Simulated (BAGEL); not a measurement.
# CH3Cl (chloromethane): a chain of runs

Aim: a single-point energy (HF/6-31+G*), then the energy (CASSCF(2,2)/6-31+G*) of CH3Cl (chloromethane). 

Program for the calculation: BAGEL 1.2.2.

4 further runs of the same task are left out: 1 that didn't finish, 3 set aside as unsound or not needed.

**Measured values to compare with.**

NIST CCCBDB quotes, for the gas: dipole moment 1.87 D.

The runs below are set against these values where they give the same quantity.

## Step 1: The structure to begin with

The species is CH3Cl (5 atoms), meant as a singlet with charge 0. As SMILES, `CCl`. The coordinates come from a PBE0-D4/def2-TZVP relaxation.

Bond lengths: C1–Cl2 1.773 Å, C1–H3 1.087 Å, C1–H4 1.088 Å, C1–H5 1.088 Å. Angles: Cl2–C1–H3 108.7°, Cl2–C1–H4 108.7°, Cl2–C1–H5 108.6°, H3–C1–H4 110.3°, H3–C1–H5 110.3°, H4–C1–H5 110.3°.

## Step 2: The energy at HF/6-31+G(d) (density fitting with svp-jkfit, spherical functions) (run 1)

File input.json:

```json
{ "bagel": [

{
  "title": "molecule",
  "basis": "6-31+gs.json",
  "df_basis": "svp-jkfit",
  "angstrom": "true",
  "geometry": [
    { "atom": "C", "xyz": [      -0.120900,       0.010000,       0.051300 ] },
    { "atom": "Cl", "xyz": [       1.469400,      -0.290800,      -0.672500 ] },
    { "atom": "H", "xyz": [      -0.284800,      -0.715400,       0.844700 ] },
    { "atom": "H", "xyz": [      -0.880000,      -0.097100,      -0.720100 ] },
    { "atom": "H", "xyz": [      -0.133800,       1.019700,       0.455100 ] }
  ]
},

{ "title": "hf" },

{ "title": "print", "file": "orbitals.molden", "orbitals": "true" }

]}
```

The basis set 6-31+G* is read from a file made from the Basis Set Exchange's data (not shown).

Started as:

```bash
$ BAGEL_NUM_THREADS=1 BAGEL input.json > input.out
```

Output:

```text
* using 1 threads per process

  ===============================================================
  ===============================================================

  *** Geometry ***

  { "atom" : "C", "xyz" : [     -0.228468,      0.018897,      0.096943 ] },
  { "atom" : "Cl", "xyz" : [      2.776764,     -0.549532,     -1.270841 ] },
  { "atom" : "H", "xyz" : [     -0.538194,     -1.351910,      1.596252 ] },
  { "atom" : "H", "xyz" : [     -1.662959,     -0.183492,     -1.360792 ] },
  { "atom" : "H", "xyz" : [     -0.252845,      1.926954,      0.860014 ] },

  Number of auxiliary basis functions:      257

  Since a DF basis is specified, we compute 2- and 3-index integrals:
    o Being stored without compression. Storage requirement is 0.004 GB

  Number of basis functions:       46
  Number of electrons      :       26

    * METHOD: MOLECULE                             0.04

  *** RHF ***

  === Nuclear Repulsion ===
    51.5382871537

      * DIIS with orbital gradients will be used.

  === RHF iteration (6-31+gs.json) ===
      0       -499.05718818          0.01285471           0.01
      1       -499.08957181          0.00325671           0.01
      2       -499.09184247          0.00093606           0.01
      3       -499.09207506          0.00015130           0.01
      4       -499.09208167          0.00004389           0.01
      5       -499.09208236          0.00000922           0.01
      6       -499.09208240          0.00000369           0.01
      7       -499.09208241          0.00000099           0.01
      8       -499.09208241          0.00000019           0.01
      9       -499.09208241          0.00000005           0.01
     10       -499.09208241          0.00000001           0.01
     11       -499.09208241          0.00000000           0.01
    * SCF iteration converged.

    * Permanent dipole moment:
           (    0.797373,    -0.150833,    -0.362909) a.u.

    * METHOD: HF                                   0.11

    * METHOD: PRINT                                0.00

  ===============================================================
```

Run time: 0.32 s. Hardware: 1 thread of Intel Xeon 6975P-C (Granite Rapids), shared host.

## Step 3: A single-point energy at CASSCF(2,2)/6-31+G(d) (density fitting with svp-jkfit, spherical functions, micro iterations 20, 2 states averaged) (run 2)

File input.json:

```json
{ "bagel" : [

{
  "title" : "molecule",
  "basis" : "6-31+gs.json",
  "df_basis" : "svp-jkfit",
  "angstrom" : "true",
  "geometry" : [
    { "atom" : "C", "xyz" : [   -0.120900,    0.010000,    0.051300 ] },
    { "atom" : "Cl", "xyz" : [    1.469400,   -0.290800,   -0.672500 ] },
    { "atom" : "H", "xyz" : [   -0.284800,   -0.715400,    0.844700 ] },
    { "atom" : "H", "xyz" : [   -0.880000,   -0.097100,   -0.720100 ] },
    { "atom" : "H", "xyz" : [   -0.133800,    1.019700,    0.455100 ] }
  ]
},
{
  "title" : "hf"
},
{
  "title" : "casscf",
  "nstate" : 2,
  "nact" : 2,
  "nclosed" : 12,
  "active" : [10, 23],
  "maxiter" : 200,
  "natocc" : "true",
  "canonical" : "true",
  "maxiter_micro" : 20
},
{
  "title" : "print",
  "file" : "orbitals.molden",
  "orbitals" : "true"
}

]}
```

The basis set 6-31+G* is read from a file made from the Basis Set Exchange's data (not shown).

Started as:

```bash
$ BAGEL_NUM_THREADS=1 BAGEL input.json > input.out
```

Output:

```text
* using 1 threads per process

  ===============================================================
  ===============================================================

  *** Geometry ***

  { "atom" : "C", "xyz" : [     -0.228468,      0.018897,      0.096943 ] },
  { "atom" : "Cl", "xyz" : [      2.776764,     -0.549532,     -1.270841 ] },
  { "atom" : "H", "xyz" : [     -0.538194,     -1.351910,      1.596252 ] },
  { "atom" : "H", "xyz" : [     -1.662959,     -0.183492,     -1.360792 ] },
  { "atom" : "H", "xyz" : [     -0.252845,      1.926954,      0.860014 ] },

  Number of auxiliary basis functions:      257

  Since a DF basis is specified, we compute 2- and 3-index integrals:
    o Being stored without compression. Storage requirement is 0.004 GB

  Number of basis functions:       46
  Number of electrons      :       26

    * METHOD: MOLECULE                             0.04

  *** RHF ***

  === Nuclear Repulsion ===
    51.5382871537

      * DIIS with orbital gradients will be used.

  === RHF iteration (6-31+gs.json) ===
      0       -499.05718818          0.01285471           0.01
      1       -499.08957181          0.00325671           0.01
      2       -499.09184247          0.00093606           0.01
      3       -499.09207506          0.00015130           0.01
      4       -499.09208167          0.00004389           0.01
      5       -499.09208236          0.00000922           0.01
      6       -499.09208240          0.00000369           0.01
      7       -499.09208241          0.00000099           0.01
      8       -499.09208241          0.00000019           0.01
      9       -499.09208241          0.00000005           0.01
     10       -499.09208241          0.00000001           0.01
     11       -499.09208241          0.00000000           0.01
    * SCF iteration converged.

    * Permanent dipole moment:
           (    0.797373,    -0.150833,    -0.362909) a.u.

    * METHOD: HF                                   0.10

  ---------------------------
      CASSCF calculation
  ---------------------------

    ==== Active orbitals : =====
         Orbital 10
         Orbital 23
    ============================

    * nstate   :      2
    * nclosed  :     12
    * nact     :      2
    * nvirt    :     32
  === CASSCF iteration (6-31+gs.json) ===

    * Using the second-order algorithm

      0  0      -499.09379803     8.92e-03      0.00
      0  1      -498.40874852     0.00e+00      0.00

      1  0      -499.09054938     2.00e-03      0.04
      1  1      -498.42553607     0.00e+00      0.04

      2  0      -499.08931007     2.76e-03      0.04
      2  1      -498.44302530     0.00e+00      0.04

      3  0      -499.08917162     3.27e-03      0.04
      3  1      -498.46016441     0.00e+00      0.04

      4  0      -499.08934734     3.75e-03      0.04
      4  1      -498.48224991     0.00e+00      0.04

      5  0      -499.08985734     4.32e-03      0.04
      5  1      -498.51675095     0.00e+00      0.04

      6  0      -499.09021201     5.05e-03      0.04
      6  1      -498.59390935     0.00e+00      0.04

      7  0      -499.08730757     5.51e-03      0.04
      7  1      -498.75589613     0.00e+00      0.04

      8  0      -499.08073334     3.40e-03      0.03
      8  1      -498.79612541     0.00e+00      0.03

      9  0      -499.08627865     6.29e-04      0.04
      9  1      -498.79583700     0.00e+00      0.04

     10  0      -499.08653097     2.66e-06      0.05
     10  1      -498.79563197     0.00e+00      0.05

     11  0      -499.08652018     1.09e-04      0.04
     11  1      -498.79563940     0.00e+00      0.04

     12  0      -499.08653123     4.60e-07      0.04
     12  1      -498.79563189     0.00e+00      0.04

     13  0      -499.08653032     1.09e-05      0.05
     13  1      -498.79563278     0.00e+00      0.05

     14  0      -499.08653146     1.84e-07      0.05
     14  1      -498.79563167     0.00e+00      0.05

     15  0      -499.08653131     1.81e-06      0.05
     15  1      -498.79563182     0.00e+00      0.05

     16  0      -499.08653147     1.27e-07      0.04
     16  1      -498.79563167     0.00e+00      0.04

     17  0      -499.08653147     1.44e-07      0.04
     17  1      -498.79563167     0.00e+00      0.04

     18  0      -499.08653148     4.36e-08      0.04
     18  1      -498.79563166     0.00e+00      0.04

     19  0      -499.08653148     1.88e-08      0.04
     19  1      -498.79563166     0.00e+00      0.04

     20  0      -499.08653148     7.10e-09      0.04
     20  1      -498.79563166     0.00e+00      0.04

    * Second-order optimization converged. *

     guess   0:   closed 1.                   open ..
     guess   1:   closed ..                   open 11

  === FCI iteration ===

      0  0      -499.08630674     6.41e-03      0.00
      0  1      -498.79563165     1.34e-05      0.00

      1  0 *    -499.08653148     3.33e-16      0.00
      1  1 *    -498.79563166     4.95e-16      0.00

     * ci vector, state   0, <S^2> = 0.0000
       2.     0.9998463521

     * ci vector, state   1, <S^2> = 0.0000
       ab    -0.7071067780
       ba    -0.7071067780

    * METHOD: CASSCF                               0.84

    * METHOD: PRINT                                0.00

  ===============================================================
```

Wall time 1.1 s (1 thread of Intel Xeon 6975P-C (Granite Rapids), shared host).

## Step 4: Outcome

| quantity | value |
| --- | --- |
| run 1, HF/6-31+G*: total energy | -499.09208 Eh |
| run 1, HF/6-31+G*: dipole moment | 2.26 D |
| run 1, HF/6-31+G*: HOMO energy | -11.87 eV |
| run 1, HF/6-31+G*: LUMO energy | 2.15 eV |
| run 1, HF/6-31+G*: HOMO–LUMO gap | 14.03 eV |
| run 2, CASSCF(2,2)/6-31+G*: energy of the lowest of 2 roots | -499.08653 Eh |
| run 2, CASSCF(2,2)/6-31+G*: lowest excitation energy within this active space | 7.92 eV |

What this shows: At HF/6-31+G*: Experiment gives 1.87 D for the dipole moment (NIST CCCBDB), so the computed value is 0.39 D (21 %) too high. The orbitals (run 2, CASSCF(2,2)/6-31+G*) are averaged over several states, so each root lies above its own optimum (it can stand above Hartree-Fock), and forces and dipoles share that bias.
